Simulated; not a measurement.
In the unnamed program at the PBE level (PAW), MgSiN2 in the orthorhombic phase (Pna2_1; Mg on 4a, Si on 4a, N on 4a, N on 4a) relaxes to a = 5.312 Å, b = 6.500 Å, c = 5.030 Å. Mg has 4 nearest neighbours from 2.08 Å (tetrahedral); Si has 4 nearest neighbours from 1.75 Å (tetrahedral). Its formation energy from the elements is -1.14 eV/atom, with no fitted shifts.

The Kohn–Sham gap is 3.97 eV (indirect).

Measured, for comparison: gap (eV) 5.60 [soft X-ray absorption and emission; room temperature; as given in Dangqi Fang, Journal of Applied Physics (2021), arXiv:2108.07545] against 3.97. The calculation is for a static lattice.

The PBE relaxation kept the symmetry of its start. The references are the lowest solids computed at this level, not always the standard phases (solids in place of the gases).

Potentials: the earlier of the program's two PAW sets.
